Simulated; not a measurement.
**NH (imidogen) at UMP2/aug-cc-pVTZ**

Aim: the vertical ionisation energy of NH (imidogen) at UMP2/aug-cc-pVTZ, from 2 runs. 

The results are computed with an electronic-structure code.

44 further runs of the same task are left out: 44 set aside as unsound or not needed.

**What is known from experiment.**

Q: What is the bond length?
A: The isotope-independent Born–Oppenheimer equilibrium distance is 103.606721 ± 0.000013 pm, derived from a Dunham analysis of rotational and ro-vibrational data for NH, ¹⁵NH, ND and ¹⁵ND [1].

Q: What are the rotational constants of ¹⁵ND?
A: Millimetre and submillimetre-wave spectroscopy of a discharge in ¹⁵N₂, D₂ and argon, in a cell cooled by liquid nitrogen, gives B₀ = 261083.4809 ± 0.0096 MHz and B₁ = 253597.797 ± 0.024 MHz, with 1σ statistical errors [1]. Zero-point motion places B₀ about 1.4 % below the equilibrium constant, as half the step from B₀ to B₁ shows.

Q: How large is the spin-spin splitting?
A: For ¹⁵ND in v = 0, the same spectra give the electron spin-spin parameter λ₀ = 27544.852 ± 0.022 MHz [1]; the zero-field splitting D is 2λ.

Q: What are the hyperfine constants?
A: In v = 0 of ¹⁵ND, the Fermi contact constants b_F are −26.519 ± 0.020 MHz for ¹⁵N and −10.062 ± 0.021 MHz for D, and the dipolar constants c are 95.154 ± 0.056 MHz and 14.236 ± 0.078 MHz [1]. The deuterium quadrupole coupling eQq is 0.271 ± 0.093 MHz [1], so its 1σ error is about a third of the value.

Q: Where does NH emit?
A: A peak at 336.0 nm in the optical emission of an Ar/H₂/N₂ hollow cathode discharge is attributed, with reference to earlier work, to the A ³Π–X ³Σ⁻ band [2]. It is the position of an emission band, not a vertical excitation energy.

Sources

[1] "The rotational spectrum of $^{15}$ND. Isotopic-independent Dunham-type analysis of the imidogen radical" (2018, arXiv:1811.02370)
[2] "Generation of Ammonia in a Pulsed Hollow Cathode Discharge Operated in an Ar/H2/N2 Gas Mixture Detected by Fourier Transform Infrared" (2024, doi:10.1021/acssuschemeng.4c08054)

The runs below aren't set against these values.

### Step 1. Starting point

NH has 2 atoms, charge 0, and is taken as a triplet. As SMILES, `[NH]`. Geometry: the measured bond length.

Bond lengths: N1–H2 1.036 Å.

### Step 2. The energy at UMP2/aug-cc-pVTZ

Input file input.yaml:

```yaml
crystal:
  periodic: [false, false, false]
  atoms:
    - symbol: "N"
      position_ang: [0.000000, 0.000000, 0.000000]
    - symbol: H
      position_ang: [0.000000, 0.000000, 1.036210]
basis:
  gaussian: {orbitals: aug-cc-pVTZ}
magnetization: {spin_polarized: true, initial_magnetization: 2}
correlation: {method: mp2, frozen_orbitals: {H: 0, "N": 1}}
accuracy: high
```

Started as:

```bash
$ dft run input.yaml --threads 1 --pin off --max-ram 3480MiB --events-out events.jsonl --progress --plain --runs-dir runs
```

What it wrote:

```text
Warning: RAYON_NUM_THREADS=1 ignored (pool sized by the plan → 1); use --threads N
Functional definition: HF
  name "HF"
  exchange = exact_x
  correlation = 0
897 factors; integrals over basis functions are off by at most 3.1e-9 eV
mean field evaluation 1: about -1495.7500 eV, gradient 8.6e0 eV
mean field evaluation 2: about -1495.7501 eV, gradient 8.6e0 eV
mean field evaluation 4: about -1496.1462 eV, gradient 8.1e-1 eV
mean field evaluation 8: about -1496.1516 eV, gradient 6.0e-4 eV
mean field -1496.15157201 eV, -54.9825561435 hartree, gradient 2.7e-8 eV, S^2 2.016561; 0 other end points of the search recorded, 0 dependent functions left out
1 core orbitals not correlated: weight in the atoms' cores, before any rotation towards them, 1.000 or more for the frozen orbitals, at most 0.000 for the correlated occupied ones
reference -1496.15157201 eV, -54.9825561435 hartree; 4, 2 occupied and 64, 66 virtual orbitals, 897 factors
second order -3.79615886 eV of doubles, -0.00000000 eV of singles
Total energy: -1499.94773088 eV, -55.1220624086 hartree
```

Wall time 0.58 s (1 thread of Arm Neoverse V1, shared host); peak memory 0.099 GiB.

### Step 3. The doublet cation at the same level

Input file in.yaml:

```yaml
crystal:
  periodic: [false, false, false]
  atoms:
    - symbol: N
      position_ang: [0.000000, 0.000000, 0.000000]
    - symbol: H
      position_ang: [0.000000, 0.000000, 1.036210]
basis:
  gaussian:
    orbitals: aug-cc-pVTZ
total_charge: 1
magnetization:
  spin_polarized: true
  initial_magnetization: 1
correlation:
  method: mp2
  frozen_orbitals: {H: 0, "N": 1}
accuracy: high
```

Started as:

```bash
$ dft run in.yaml --threads 1 --pin off --max-ram 3480MiB --events-out events.jsonl --progress --plain --runs-dir runs
```

What it wrote:

```text
Warning: RAYON_NUM_THREADS=1 ignored (pool sized by the plan → 1); use --threads N
[... 4 set-up lines as earlier in the session ...]
897 factors; integrals over basis functions are off by at most 3.1e-9 eV
mean field evaluation 1: about -1482.9342 eV, gradient 9.6e0 eV
mean field evaluation 2: about -1482.9343 eV, gradient 9.6e0 eV
mean field evaluation 4: about -1483.2964 eV, gradient 6.0e-1 eV
mean field evaluation 8: about -1483.2989 eV, gradient 2.8e-4 eV
mean field evaluation 16: about -1483.5227 eV, gradient 3.7e-1 eV
mean field evaluation 32: about -1483.2989 eV, gradient 2.4e-8 eV
mean field evaluation 64: about -1483.2989 eV, gradient 8.1e-8 eV
mean field -1483.52788668 eV, -54.5186442643 hartree, gradient 1.3e-8 eV, S^2 1.234679; 8 other end points of the search recorded, 0 dependent functions left out
1 core orbitals not correlated: weight in the atoms' cores, before any rotation towards them, 1.000 or more for the frozen orbitals, at most 0.000 for the correlated occupied ones
reference -1483.52788668 eV, -54.5186442643 hartree; 3, 2 occupied and 65, 66 virtual orbitals, 897 factors
second order -2.72501164 eV of doubles, -0.00000000 eV of singles
Total energy: -1486.25289833 eV, -54.6187865951 hartree
```

Wall time 1.2 s (1 thread of Arm Neoverse V1, shared host); peak memory 0.1 GiB.

### Step 4. Summary of results

Level: UMP2/aug-cc-pVTZ, 1 core orbital frozen.

| quantity | value |
| --- | --- |
| triplet NH: total energy | -55.12206 Eh |
| triplet NH: correlation energy (1 core orbital frozen) | -139.5 mEh |
| triplet NH: ⟨S²⟩ of the reference determinant | 2.017 |
| doublet cation: total energy | -54.61879 Eh |
| doublet cation: correlation energy (1 core orbital frozen) | -100.1 mEh |
| doublet cation: ⟨S²⟩ of the reference determinant | 1.235 |
| vertical ionisation energy (to the doublet cation) | 13.695 eV |

In words: Removing an electron at fixed nuclei costs 13.69 eV (1321 kJ/mol). ⟨S²⟩ (doublet cation) is 1.23 where a pure doublet has 0.75: the reference is spin-contaminated.
